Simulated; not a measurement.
# CHAlO (triplet): PBE, BLYP, r2SCAN, B97M-V, PBE0, B3LYP over vertical spin and charge gaps, def2-QZVPP

Aim: run CHAlO (triplet) with these functionals over vertical spin and charge gaps, and hold them against the top wave-function level at the same points.

Computed with an electronic-structure code, Gaussian basis. Level: def2-QZVPP, all electrons in the functionals.

The runs, in order: PBE, BLYP, r2SCAN, B97M-V, PBE0, B3LYP, at charge 0, triplet; charge 0, singlet; charge 0, quintet; charge 1, doublet; charge 1, quartet.

2 further runs of the same task are left out: 2 set aside as unsound or not needed.

## 1. The system

The geometry is a PBE0/def2-TZVP stationary point (not a proven minimum).

4 atoms, charge 0, spin multiplicity 3.

Atoms are counted from 1 here; the program's logs count them from 0.

Bond lengths: C1–Al2 1.941 Å, Al2–O3 1.648 Å, O3–H4 0.948 Å. Angles: C1–Al2–O3 180.0°, Al2–O3–H4 180.0°.

Geometry (Å):

```xyz
4
CHAlO
C     0.00000    0.00000   -2.51688
Al    0.00000    0.00000   -0.57557
O     0.00000    0.00000    1.07212
H     0.00000    0.00000    2.02033
```

No dispersion term is added; B97M-V holds VV10 nonlocal correlation. B3LYP takes the VWN-RPA correlation.

The geometry shown and the zero of energy belong to the point charge 0, triplet. The yardstick, UCCSD(T), and other wave-function levels (R restricted, U unrestricted, valence and pair active spaces) come from earlier runs.

## 2. PBE, charge 0, triplet

Contents of in.yaml:

```yaml
crystal:
  periodic: [false, false, false]
  atoms:
    - {symbol: C, position_ang: [0.000000, 0.000000, -2.516875]}
    - {symbol: Al, position_ang: [0.000000, 0.000000, -0.575575]}
    - {symbol: O, position_ang: [0.000000, 0.000000, 1.072125]}
    - {symbol: H, position_ang: [0.000000, 0.000000, 2.020325]}
basis:
  gaussian: {orbitals: "def2-QZVPP.json"}
magnetization: {spin_polarized: true, initial_magnetization: 2}
hamiltonian: {xc: {name: PBE}}
output: {orbitals: {seedname: orbitals}}
```

Launch:

```
dft run in.yaml --threads 1 --pin off --events-out ev --progress --plain --max-ram 2393MiB
```

Log, cut to the lines that bear on the results:

```text
Functional definition: PBE
  name "PBE"
  cite "Perdew, Burke & Ernzerhof, Phys. Rev. Lett. 77, 3865 (1996) doi:10.1103/PhysRevLett.77.3865"
  parent pbe
[...]
757 factors; their error is unknown
[...]
mean field -9687.69472091 eV, -356.0162144382 hartree, gradient 1.8e-5 eV, S^2 2.004899; 0 other end points of the search recorded, 0 dependent functions left out
reference -9687.69477005 eV, -356.0162162441 hartree; 15, 13 occupied and 199, 201 virtual orbitals, 757 factors
Total energy: -9687.69477005 eV, -356.0162162441 hartree
```

Wall time 4.9 s (1 thread of Arm Neoverse V2, shared host).

From the report: ⟨S²⟩ of the determinant 2.005 (pure triplet: 2.00).

## 3. PBE, charge 0, singlet

in.yaml: that of step 2 with these lines changed.

```diff
@@ -9,3 +9,3 @@
   gaussian: {orbitals: "def2-QZVPP.json"}
-magnetization: {spin_polarized: true, initial_magnetization: 2}
+magnetization: {spin_polarized: true, initial_magnetization: 0}
 hamiltonian: {xc: {name: PBE}}
```

The command is unchanged.

Log, cut to the lines that bear on the results:

```text
Functional definition: PBE
  name "PBE"
  cite "Perdew, Burke & Ernzerhof, Phys. Rev. Lett. 77, 3865 (1996) doi:10.1103/PhysRevLett.77.3865"
  parent pbe
[...]
757 factors; their error is unknown
[...]
mean field -9687.40425575 eV, -356.0055400402 hartree, gradient 2.6e-5 eV, S^2 1.005897; 10 other end points of the search recorded, 0 dependent functions left out
reference -9687.40430389 eV, -356.0055418096 hartree; 14, 14 occupied and 200, 200 virtual orbitals, 757 factors
Total energy: -9687.40430389 eV, -356.0055418096 hartree
```

Wall time 36 s (1 thread of Arm Neoverse V2, shared host); peak memory 0.51 GiB.

From the report: ⟨S²⟩ of the determinant 1.006 (pure singlet: 0.00). The determinant is far from a pure spin state, so its energy mixes those of several spin states (harmless only where they are near-degenerate, as at dissociation).

From charge 0, triplet: +6.7 kcal/mol.

## 4. PBE, charge 0, quintet

in.yaml: that of step 3 with these lines changed.

```diff
@@ -9,3 +9,3 @@
   gaussian: {orbitals: "def2-QZVPP.json"}
-magnetization: {spin_polarized: true, initial_magnetization: 0}
+magnetization: {spin_polarized: true, initial_magnetization: 4}
 hamiltonian: {xc: {name: PBE}}
```

The command is unchanged.

Log, cut to the lines that bear on the results:

```text
Functional definition: PBE
  name "PBE"
  cite "Perdew, Burke & Ernzerhof, Phys. Rev. Lett. 77, 3865 (1996) doi:10.1103/PhysRevLett.77.3865"
  parent pbe
[...]
757 factors; their error is unknown
[...]
mean field -9685.56370144 eV, -355.9379009171 hartree, gradient 1.6e-5 eV, S^2 6.004347; 0 other end points of the search recorded, 0 dependent functions left out
reference -9685.56374816 eV, -355.9379026341 hartree; 16, 12 occupied and 198, 202 virtual orbitals, 757 factors
Total energy: -9685.56374816 eV, -355.9379026341 hartree
```

Run time: 4.6 s. Hardware: 1 thread of Arm Neoverse V2, shared host; peak memory 0.26 GiB.

From the report: ⟨S²⟩ of the determinant 6.004 (pure quintet: 6.00).

From charge 0, triplet: +49.1 kcal/mol.

## 5. PBE, charge 1, doublet

in.yaml: that of step 4 with these lines changed.

```diff
@@ -9,3 +9,4 @@
   gaussian: {orbitals: "def2-QZVPP.json"}
-magnetization: {spin_polarized: true, initial_magnetization: 4}
+total_charge: 1
+magnetization: {spin_polarized: true, initial_magnetization: 1}
 hamiltonian: {xc: {name: PBE}}
```

Same command.

Log, cut to the lines that bear on the results:

```text
Functional definition: PBE
  name "PBE"
  cite "Perdew, Burke & Ernzerhof, Phys. Rev. Lett. 77, 3865 (1996) doi:10.1103/PhysRevLett.77.3865"
  parent pbe
[...]
757 factors; their error is unknown
[...]
mean field -9678.93062000 eV, -355.6941396700 hartree, gradient 1.1e-5 eV, S^2 1.353937; 7 other end points of the search recorded, 0 dependent functions left out
reference -9678.93066138 eV, -355.6941411909 hartree; 14, 13 occupied and 200, 201 virtual orbitals, 757 factors
Total energy: -9678.93066138 eV, -355.6941411909 hartree
```

Run time: 30 s. Hardware: 1 thread of Arm Neoverse V2, shared host; peak memory 0.49 GiB.

From the report: ⟨S²⟩ of the determinant 1.354 (pure doublet: 0.75). The determinant is far from a pure spin state, so its energy mixes those of several spin states (harmless only where they are near-degenerate, as at dissociation).

From charge 0, triplet: +202.1 kcal/mol.

## 6. PBE, charge 1, quartet

in.yaml: that of step 5 with these lines changed.

```diff
@@ -10,3 +10,3 @@
 total_charge: 1
-magnetization: {spin_polarized: true, initial_magnetization: 1}
+magnetization: {spin_polarized: true, initial_magnetization: 3}
 hamiltonian: {xc: {name: PBE}}
```

Launched as before.

Log, cut to the lines that bear on the results:

```text
Functional definition: PBE
  name "PBE"
  cite "Perdew, Burke & Ernzerhof, Phys. Rev. Lett. 77, 3865 (1996) doi:10.1103/PhysRevLett.77.3865"
  parent pbe
[...]
757 factors; their error is unknown
[...]
mean field -9679.14477101 eV, -355.7020095747 hartree, gradient 1.5e-5 eV, S^2 3.751175; 0 other end points of the search recorded, 0 dependent functions left out
reference -9679.14481400 eV, -355.7020111544 hartree; 15, 12 occupied and 199, 202 virtual orbitals, 757 factors
Total energy: -9679.14481400 eV, -355.7020111544 hartree
```

It took 4.4 s on 1 thread of Arm Neoverse V2, shared host.

From the report: ⟨S²⟩ of the determinant 3.751 (pure quartet: 3.75).

From charge 0, triplet: +197.2 kcal/mol.

## 7. BLYP, charge 0, triplet

in.yaml: that of step 6 with these lines changed.

```diff
@@ -9,5 +9,3 @@
   gaussian: {orbitals: "def2-QZVPP.json"}
-total_charge: 1
-magnetization: {spin_polarized: true, initial_magnetization: 3}
-hamiltonian: {xc: {name: PBE}}
-output: {orbitals: {seedname: orbitals}}
+magnetization: {spin_polarized: true, initial_magnetization: 2}
+hamiltonian: {xc: {name: BLYP}}
```

Same command.

Log, cut to the lines that bear on the results:

```text
Functional definition: BLYP
  name "BLYP"
  cite "Becke, Phys. Rev. A 38, 3098 (1988) doi:10.1103/PhysRevA.38.3098"
  cite "Lee, Yang & Parr, Phys. Rev. B 37, 785 (1988) doi:10.1103/PhysRevB.37.785"
[...]
757 factors; their error is unknown
[...]
mean field -9694.65924905 eV, -356.2721561266 hartree, gradient 2.2e-5 eV, S^2 2.005369; 0 other end points of the search recorded, 0 dependent functions left out
reference -9694.65955842 eV, -356.2721674957 hartree; 15, 13 occupied and 199, 201 virtual orbitals, 757 factors
Total energy: -9694.65955842 eV, -356.2721674957 hartree
```

Run time: 7 s. Hardware: 1 thread of Arm Neoverse V2, shared host; peak memory 0.37 GiB.

From the report: ⟨S²⟩ of the determinant 2.005 (pure triplet: 2.00).

## 8. BLYP, charge 0, singlet

in.yaml: that of step 7 with these lines changed.

```diff
@@ -9,3 +9,3 @@
   gaussian: {orbitals: "def2-QZVPP.json"}
-magnetization: {spin_polarized: true, initial_magnetization: 2}
+magnetization: {spin_polarized: true, initial_magnetization: 0}
 hamiltonian: {xc: {name: BLYP}}
```

The command is unchanged.

Log, cut to the lines that bear on the results:

```text
Functional definition: BLYP
  name "BLYP"
  cite "Becke, Phys. Rev. A 38, 3098 (1988) doi:10.1103/PhysRevA.38.3098"
  cite "Lee, Yang & Parr, Phys. Rev. B 37, 785 (1988) doi:10.1103/PhysRevB.37.785"
[...]
757 factors; their error is unknown
[...]
mean field -9694.41803732 eV, -356.2632917591 hartree, gradient 1.6e-5 eV, S^2 1.004434; 12 other end points of the search recorded, 0 dependent functions left out
reference -9694.41834475 eV, -356.2633030568 hartree; 14, 14 occupied and 200, 200 virtual orbitals, 757 factors
Total energy: -9694.41834475 eV, -356.2633030568 hartree
```

Run time: 38 s. Hardware: 1 thread of Arm Neoverse V2, shared host; peak memory 0.46 GiB.

From the report: ⟨S²⟩ of the determinant 1.004 (pure singlet: 0.00). The determinant is far from a pure spin state, so its energy mixes those of several spin states (harmless only where they are near-degenerate, as at dissociation).

From charge 0, triplet: +5.6 kcal/mol.

## 9. BLYP, charge 0, quintet

in.yaml: that of step 8 with these lines changed.

```diff
@@ -9,3 +9,3 @@
   gaussian: {orbitals: "def2-QZVPP.json"}
-magnetization: {spin_polarized: true, initial_magnetization: 0}
+magnetization: {spin_polarized: true, initial_magnetization: 4}
 hamiltonian: {xc: {name: BLYP}}
```

Launched as before.

Log, cut to the lines that bear on the results:

```text
Functional definition: BLYP
  name "BLYP"
  cite "Becke, Phys. Rev. A 38, 3098 (1988) doi:10.1103/PhysRevA.38.3098"
  cite "Lee, Yang & Parr, Phys. Rev. B 37, 785 (1988) doi:10.1103/PhysRevB.37.785"
[...]
757 factors; their error is unknown
[...]
mean field -9692.33647124 eV, -356.1867956164 hartree, gradient 4.7e-5 eV, S^2 6.003506; 0 other end points of the search recorded, 0 dependent functions left out
reference -9692.33677224 eV, -356.1868066780 hartree; 16, 12 occupied and 198, 202 virtual orbitals, 757 factors
Total energy: -9692.33677224 eV, -356.1868066780 hartree
```

Run time: 6 s. Hardware: 1 thread of Arm Neoverse V2, shared host.

From the report: ⟨S²⟩ of the determinant 6.004 (pure quintet: 6.00).

From charge 0, triplet: +53.6 kcal/mol.

## 10. BLYP, charge 1, doublet

in.yaml: that of step 9 with these lines changed.

```diff
@@ -9,3 +9,4 @@
   gaussian: {orbitals: "def2-QZVPP.json"}
-magnetization: {spin_polarized: true, initial_magnetization: 4}
+total_charge: 1
+magnetization: {spin_polarized: true, initial_magnetization: 1}
 hamiltonian: {xc: {name: BLYP}}
```

Same command.

Log, cut to the lines that bear on the results:

```text
Functional definition: BLYP
  name "BLYP"
  cite "Becke, Phys. Rev. A 38, 3098 (1988) doi:10.1103/PhysRevA.38.3098"
  cite "Lee, Yang & Parr, Phys. Rev. B 37, 785 (1988) doi:10.1103/PhysRevB.37.785"
[...]
757 factors; their error is unknown
[...]
mean field -9686.07119720 eV, -355.9565510421 hartree, gradient 3.2e-5 eV, S^2 1.266004; 9 other end points of the search recorded, 0 dependent functions left out
reference -9686.07149415 eV, -355.9565619549 hartree; 14, 13 occupied and 200, 201 virtual orbitals, 757 factors
Total energy: -9686.07149415 eV, -355.9565619549 hartree
```

Run time: 31 s. Hardware: 1 thread of Arm Neoverse V2, shared host; peak memory 0.45 GiB.

From the report: ⟨S²⟩ of the determinant 1.266 (pure doublet: 0.75). The determinant is far from a pure spin state, so its energy mixes those of several spin states (harmless only where they are near-degenerate, as at dissociation).

From charge 0, triplet: +198.0 kcal/mol.

## 11. BLYP, charge 1, quartet

in.yaml: that of step 10 with these lines changed.

```diff
@@ -10,3 +10,3 @@
 total_charge: 1
-magnetization: {spin_polarized: true, initial_magnetization: 1}
+magnetization: {spin_polarized: true, initial_magnetization: 3}
 hamiltonian: {xc: {name: BLYP}}
```

The command is unchanged.

Log, cut to the lines that bear on the results:

```text
Functional definition: BLYP
  name "BLYP"
  cite "Becke, Phys. Rev. A 38, 3098 (1988) doi:10.1103/PhysRevA.38.3098"
  cite "Lee, Yang & Parr, Phys. Rev. B 37, 785 (1988) doi:10.1103/PhysRevB.37.785"
[...]
757 factors; their error is unknown
[...]
mean field -9686.06633860 eV, -355.9563724919 hartree, gradient 2.0e-5 eV, S^2 3.751310; 0 other end points of the search recorded, 0 dependent functions left out
reference -9686.06663400 eV, -355.9563833478 hartree; 15, 12 occupied and 199, 202 virtual orbitals, 757 factors
Total energy: -9686.06663400 eV, -355.9563833478 hartree
```

Run time: 6 s. Hardware: 1 thread of Arm Neoverse V2, shared host.

From the report: ⟨S²⟩ of the determinant 3.751 (pure quartet: 3.75).

From charge 0, triplet: +198.2 kcal/mol.

## 12. r2SCAN, charge 0, triplet

in.yaml: that of step 11 with these lines changed.

```diff
@@ -9,4 +9,3 @@
   gaussian: {orbitals: "def2-QZVPP.json"}
-total_charge: 1
-magnetization: {spin_polarized: true, initial_magnetization: 3}
-hamiltonian: {xc: {name: BLYP}}
+magnetization: {spin_polarized: true, initial_magnetization: 2}
+hamiltonian: {xc: {name: r2SCAN}}
```

Same command.

Log, cut to the lines that bear on the results:

```text
Functional definition: r2SCAN
  name "r2SCAN"
  cite "Furness, Kaplan, Ning, Perdew & Sun, J. Phys. Chem. Lett. 11, 8208 (2020) doi:10.1021/acs.jpclett.0c02405"
  cite "Furness, Kaplan, Ning, Perdew & Sun, J. Phys. Chem. Lett. 11, 9248 (2020) doi:10.1021/acs.jpclett.0c03077"
  parent r2scan
[...]
757 factors; their error is unknown
[...]
mean field -9692.50386420 eV, -356.1929471942 hartree, gradient 1.6e-5 eV, S^2 2.008681; 2 other end points of the search recorded, 0 dependent functions left out
reference -9692.50388457 eV, -356.1929479427 hartree; 15, 13 occupied and 199, 201 virtual orbitals, 757 factors
Total energy: -9692.50388457 eV, -356.1929479427 hartree
```

Run time: 16 s. Hardware: 1 thread of Arm Neoverse V2, shared host; peak memory 0.41 GiB.

From the report: ⟨S²⟩ of the determinant 2.009 (pure triplet: 2.00).

## 13. r2SCAN, charge 0, singlet

in.yaml: that of step 12 with these lines changed.

```diff
@@ -9,3 +9,3 @@
   gaussian: {orbitals: "def2-QZVPP.json"}
-magnetization: {spin_polarized: true, initial_magnetization: 2}
+magnetization: {spin_polarized: true, initial_magnetization: 0}
 hamiltonian: {xc: {name: r2SCAN}}
```

The command is unchanged.

Log, cut to the lines that bear on the results:

```text
Functional definition: r2SCAN
  name "r2SCAN"
  cite "Furness, Kaplan, Ning, Perdew & Sun, J. Phys. Chem. Lett. 11, 8208 (2020) doi:10.1021/acs.jpclett.0c02405"
  cite "Furness, Kaplan, Ning, Perdew & Sun, J. Phys. Chem. Lett. 11, 9248 (2020) doi:10.1021/acs.jpclett.0c03077"
  parent r2scan
[...]
757 factors; their error is unknown
[...]
mean field -9692.28260511 eV, -356.1848160727 hartree, gradient 2.2e-5 eV, S^2 1.012408; 5 other end points of the search recorded, 0 dependent functions left out
reference -9692.28262552 eV, -356.1848168227 hartree; 14, 14 occupied and 200, 200 virtual orbitals, 757 factors
Total energy: -9692.28262552 eV, -356.1848168227 hartree
```

Wall time 39 s (1 thread of Arm Neoverse V2, shared host); peak memory 0.43 GiB.

From the report: ⟨S²⟩ of the determinant 1.012 (pure singlet: 0.00). The determinant is far from a pure spin state, so its energy mixes those of several spin states (harmless only where they are near-degenerate, as at dissociation).

From charge 0, triplet: +5.1 kcal/mol.

## 14. r2SCAN, charge 0, quintet

in.yaml: that of step 13 with these lines changed.

```diff
@@ -9,3 +9,3 @@
   gaussian: {orbitals: "def2-QZVPP.json"}
-magnetization: {spin_polarized: true, initial_magnetization: 0}
+magnetization: {spin_polarized: true, initial_magnetization: 4}
 hamiltonian: {xc: {name: r2SCAN}}
```

Launched as before.

Log, cut to the lines that bear on the results:

```text
Functional definition: r2SCAN
  name "r2SCAN"
  cite "Furness, Kaplan, Ning, Perdew & Sun, J. Phys. Chem. Lett. 11, 8208 (2020) doi:10.1021/acs.jpclett.0c02405"
  cite "Furness, Kaplan, Ning, Perdew & Sun, J. Phys. Chem. Lett. 11, 9248 (2020) doi:10.1021/acs.jpclett.0c03077"
  parent r2scan
[...]
757 factors; their error is unknown
[...]
mean field -9690.72569244 eV, -356.1276005875 hartree, gradient 5.4e-5 eV, S^2 6.009201; 0 other end points of the search recorded, 0 dependent functions left out
reference -9690.72571166 eV, -356.1276012937 hartree; 16, 12 occupied and 198, 202 virtual orbitals, 757 factors
Total energy: -9690.72571166 eV, -356.1276012937 hartree
```

Run time: 11 s. Hardware: 1 thread of Arm Neoverse V2, shared host; peak memory 0.28 GiB.

From the report: ⟨S²⟩ of the determinant 6.009 (pure quintet: 6.00).

From charge 0, triplet: +41.0 kcal/mol.

## 15. r2SCAN, charge 1, doublet

in.yaml: that of step 14 with these lines changed.

```diff
@@ -9,3 +9,4 @@
   gaussian: {orbitals: "def2-QZVPP.json"}
-magnetization: {spin_polarized: true, initial_magnetization: 4}
+total_charge: 1
+magnetization: {spin_polarized: true, initial_magnetization: 1}
 hamiltonian: {xc: {name: r2SCAN}}
```

Launched as before.

Log, cut to the lines that bear on the results:

```text
Functional definition: r2SCAN
  name "r2SCAN"
  cite "Furness, Kaplan, Ning, Perdew & Sun, J. Phys. Chem. Lett. 11, 8208 (2020) doi:10.1021/acs.jpclett.0c02405"
  cite "Furness, Kaplan, Ning, Perdew & Sun, J. Phys. Chem. Lett. 11, 9248 (2020) doi:10.1021/acs.jpclett.0c03077"
  parent r2scan
[...]
757 factors; their error is unknown
[...]
mean field -9683.95807774 eV, -355.8788953343 hartree, gradient 1.3e-5 eV, S^2 1.511061; 11 other end points of the search recorded, 0 dependent functions left out
reference -9683.95809170 eV, -355.8788958473 hartree; 14, 13 occupied and 200, 201 virtual orbitals, 757 factors
Total energy: -9683.95809170 eV, -355.8788958473 hartree
```

It took 64 s on 1 thread of Arm Neoverse V2, shared host; peak memory 0.51 GiB.

From the report: ⟨S²⟩ of the determinant 1.511 (pure doublet: 0.75). The determinant is far from a pure spin state, so its energy mixes those of several spin states (harmless only where they are near-degenerate, as at dissociation).

From charge 0, triplet: +197.1 kcal/mol.

## 16. r2SCAN, charge 1, quartet

in.yaml: that of step 15 with these lines changed.

```diff
@@ -10,3 +10,3 @@
 total_charge: 1
-magnetization: {spin_polarized: true, initial_magnetization: 1}
+magnetization: {spin_polarized: true, initial_magnetization: 3}
 hamiltonian: {xc: {name: r2SCAN}}
```

Launched as before.

Log, cut to the lines that bear on the results:

```text
Functional definition: r2SCAN
  name "r2SCAN"
  cite "Furness, Kaplan, Ning, Perdew & Sun, J. Phys. Chem. Lett. 11, 8208 (2020) doi:10.1021/acs.jpclett.0c02405"
  cite "Furness, Kaplan, Ning, Perdew & Sun, J. Phys. Chem. Lett. 11, 9248 (2020) doi:10.1021/acs.jpclett.0c03077"
  parent r2scan
[...]
757 factors; their error is unknown
[...]
mean field -9684.37329766 eV, -355.8941543851 hartree, gradient 2.1e-5 eV, S^2 3.752307; 0 other end points of the search recorded, 0 dependent functions left out
reference -9684.37331196 eV, -355.8941549104 hartree; 15, 12 occupied and 199, 202 virtual orbitals, 757 factors
Total energy: -9684.37331196 eV, -355.8941549104 hartree
```

Wall time 9 s (1 thread of Arm Neoverse V2, shared host); peak memory 0.28 GiB.

From the report: ⟨S²⟩ of the determinant 3.752 (pure quartet: 3.75).

From charge 0, triplet: +187.5 kcal/mol.

## 17. B97M-V, charge 0, triplet

in.yaml: that of step 16 with these lines changed.

```diff
@@ -9,4 +9,3 @@
   gaussian: {orbitals: "def2-QZVPP.json"}
-total_charge: 1
-magnetization: {spin_polarized: true, initial_magnetization: 3}
-hamiltonian: {xc: {name: r2SCAN}}
+magnetization: {spin_polarized: true, initial_magnetization: 2}
+hamiltonian: {xc: {name: B97M-V}}
```

Same command.

Log, cut to the lines that bear on the results:

```text
Functional definition: B97M-V
  name "B97M-V"
  cite "Mardirossian & Head-Gordon, J. Chem. Phys. 142, 074111 (2015) doi:10.1063/1.4907719"
  cite "Becke, J. Chem. Phys. 107, 8554 (1997) doi:10.1063/1.475007"
  cite "Vydrov & Van Voorhis, J. Chem. Phys. 133, 244103 (2010) doi:10.1063/1.3521275"
  # Of w^i u^j: cxij and so on, Table III.
[...]
  gx(w, u) = cx00 + cx01*u + cx02*u^2 + (cx10 + cx11*u)*w
[...]
  gos(w, u) = cos00 + cos01*u + cos03*u^3 + cos10*w + cos32*w^3*u^2
[...]
      + integral(e_c_pw_mod_opposite_spin*gos(b97_w_opposite, b97_u_opposite)) + vv10(b, c)
757 factors; their error is unknown
[...]
mean field -9692.56568792 eV, -356.1952191741 hartree, gradient 1.5e-5 eV, S^2 2.012857; 0 other end points of the search recorded, 0 dependent functions left out
reference -9692.56575803 eV, -356.1952217507 hartree; 15, 13 occupied and 199, 201 virtual orbitals, 757 factors
Total energy: -9692.56575803 eV, -356.1952217507 hartree
```

Run time: 21 s. Hardware: 1 thread of Arm Neoverse V2, shared host; peak memory 0.47 GiB.

From the report: ⟨S²⟩ of the determinant 2.013 (pure triplet: 2.00).

[end of part 1 of 2]
